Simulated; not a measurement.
In the unnamed program at the PBE level (PAW), CuI in the zinc blende structure (F-43m) relaxes to a = 6.078 Å. Cu has 4 nearest neighbours from 2.63 Å (tetrahedral); I has 4 nearest neighbours from 2.63 Å (tetrahedral). Its formation energy from the elements is -0.14 eV/atom, with no fitted shifts.

The Kohn–Sham gap is 1.10 eV (direct). The valence maximum lies at Γ and the conduction minimum at Γ. Gap from PBE with spin–orbit coupling: 0.94 eV. The electron mass is 0.15 mₑ (isotropic).

The bulk modulus is 39.1 GPa.

Measured, for comparison: gap (eV) 3.12 [temperature not stated; as given in arXiv:2211.14644] against 1.10 (0.94 with spin–orbit coupling); a (Å) 6.053 [temperature not stated; as given in arXiv:2305.18931] against 6.078; B₀ (GPa) 36.6 [temperature not stated; as given in Abhijith M. Gopakumar, M. K. Gupta, R. Mittal et al., Physical Chemistry Chemical Physics (2017), arXiv:1612.07068] against 39.1. The calculation is for a static lattice.

The PBE relaxation kept the symmetry of its start. No spin polarisation was allowed. The references are the lowest solids computed at this level, not always the standard phases. Spin–orbit coupling is left out wherever it is not named.

Potentials: the earlier of the program's two PAW sets.
